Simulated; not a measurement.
RbBr (rock salt, space group No. 225), the unnamed program at the PBEsol level (PAW), all energies at zero smearing, with the estimated change up to a 700 eV cutoff added, with one set of potentials and settings (totals compare only within such a set). Cell of 2 atoms (1 Rb, 1 Br): -5956.951 eV.

```csv
element,reference phase,E (eV/atom)
Rb,"P6_3/mmc, 4 atoms in the cell",-3216.9938
Br,"Cmce, 4 atoms in the cell",-2736.4737
```

Formation energy per atom, worked out: (-5956.951 − 1×(-3216.9938) − 1×(-2736.4737))/2 = -1.742 eV/atom (-168 kJ per mol of atoms), at 0 K, without zero-point energy or fitted corrections.

Measured, for comparison: ΔH_f (eV/atom) -2.04 [room temperature; 298 K; as given in Amanda Wang, Ryan Kingsbury, Matthew McDermott et al., Scientific Reports (2021), doi:10.1038/s41598-021-94550-5] against -1.74. The calculation is for a static lattice.

Space group Fm-3m (rock salt). The PBEsol relaxation kept the symmetry of its start. The references are the lowest solids computed at this level, not always the standard phases.

Potentials: the later of the program's two PAW sets.
